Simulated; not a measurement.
Q: Pt (fcc (Cu type), Fm-3m) is relaxed with PBE in a plane-wave PAW code. What lattice parameters of the conventional cell result?

A: a = 3.970 Å.

Measured, for comparison: a (Å) 3.913 [static lattice; 0 K; as given in Daniel Mejia-Rodriguez, S. B. Trickey, Physical review. B. (2018), arXiv:1807.09216] against 3.970. The calculation is for a static lattice.

Symmetry was held in the PBE relaxation. No spin polarisation was allowed. Spin–orbit coupling is left out wherever it is not named.

Potentials: the earlier of the program's two PAW sets.
